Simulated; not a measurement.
PdS:
```xyz
16
Lattice="6.5123 0.0000 0.0000 0.0000 6.5123 0.0000 0.0000 0.0000 6.6685" Properties=species:S:1:pos:R:3 pbc="T T T"
Pd     3.4547     4.8370     0.0000
Pd     3.0576     1.6753     0.0000
Pd     1.6753     3.4547     3.3342
Pd     4.8370     3.0576     3.3342
Pd     0.0000     0.0000     5.0014
Pd     0.0000     0.0000     1.6671
Pd     3.2562     0.0000     3.3342
Pd     0.0000     3.2562     0.0000
S      1.2593     2.0023     5.1502
S      5.2530     4.5100     1.5182
S      4.5100     1.2593     1.8160
S      2.0023     5.2530     4.8525
S      5.2530     4.5100     5.1502
S      1.2593     2.0023     1.5182
S      2.0023     5.2530     1.8160
S      4.5100     1.2593     4.8525
```

Relaxed with PBE. Special points in fractions of this cell's reciprocal vectors: Γ (0.000, 0.000, 0.000); X (0.000, 0.500, 0.000); M (0.500, 0.500, 0.000); Z (0.000, 0.000, 0.500); R (0.000, 0.500, 0.500); A (0.500, 0.500, 0.500).

List the band energies nearest the Fermi level at these points for the unnamed program at the PBE level (PAW).

In eV from the Fermi level; about four levels below and three above (degenerate sets whole), none deeper than 8.9 eV; points with the same levels are listed once.

| k | below | above |
|---|---|---|
| Γ | -0.15 -0.15 -0.15 -0.01 | 2.28 2.28 2.30 |
| X | -0.42 -0.24 -0.09 -0.09 | 1.19 1.34 1.74 |
| M | -0.67 -0.67 -0.51 -0.35 -0.35 | 1.04 1.14 1.38 |
| Z | -0.32 -0.32 -0.03 -0.03 | 0.97 0.97 1.80 1.80 |
| R | -0.61 -0.53 -0.41 -0.24 | 0.63 1.10 1.66 |
| A | -0.51 -0.51 -0.23 -0.23 | 0.59 0.59 0.90 0.90 |

Space group P4_2/m. The workflow started from a Materials Project entry (that database holds measured and hypothetical structures alike); the Crystallography Open Database files this formula in space group No. 84, but the cells were not matched. Whether it is the stable phase at ambient conditions was not checked. The PBE relaxation kept the symmetry of its start; whether a distortion lowers the energy is not shown. No spin polarisation was allowed. The measured gap is 1.56 eV (optical gap; temperature not stated; as given in Muhammad Ali Ehsan, Huang Nay Ming, Vickie McKee et al., New Journal of Chemistry (2014), doi:10.1039/c4nj00564c), which this level misses. The Fermi level of a semimetal is unsure by some 0.05 eV on such meshes. Spin–orbit coupling is left out wherever it is not named.

Potentials: the earlier of the program's two PAW sets.
